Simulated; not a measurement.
Results of r²SCAN (PAW) for SbSI (Pnma, No. 62).

Numerical settings: plane-wave cutoff 560 eV, 4×8×4 k mesh (along the axes of the cell as run), Fermi–Dirac smearing 0.01 eV, scalar-relativistic PAW data made under PBE.

Cell (relaxed at this level):

```cif
data_I4S4Sb4
_chemical_formula_sum 'Sb4 S4 I4'
_space_group_name_H-M_alt 'Pnma'
_space_group_IT_number 62
_space_group_name_Hall '-P 2ac 2n'
_cell_length_a 8.88079
_cell_length_b 4.11015
_cell_length_c 10.49507
_cell_angle_alpha 90.000
_cell_angle_beta 90.000
_cell_angle_gamma 90.000
loop_
_atom_site_label
_atom_site_type_symbol
_atom_site_symmetry_multiplicity
_atom_site_Wyckoff_symbol
_atom_site_fract_x
_atom_site_fract_y
_atom_site_fract_z
_atom_site_occupancy
Sb1 Sb 4 c 0.10752 0.75000 0.12442 1
S1 S 4 c 0.15202 0.25000 0.96028 1
I1 I 4 c 0.48456 0.25000 0.17838 1
```

Predict the band gap, smallest direct gap on the k points sampled and Γ–Γ gap.


band gap: 1.94 eV
smallest direct gap on the k points sampled: 2.08 eV
Γ–Γ gap: 2.33 eV

Measured, for comparison: band gap 1.88 eV (temperature not stated, not corrected to a static lattice, indirect; as tabulated in Butler et al. (2014), arXiv:1412.6929).

Note: for a layered or molecular solid the relaxed cell lies over 5 % above the published volume, where the minimum can be shallow; the cell comes from a level without a dispersion term, which matters for the spacing of layers, chains or molecules; the volume lies 7 % above that of the published cell.

Spin–orbit coupling is not included.

Computed values are for the static lattice.
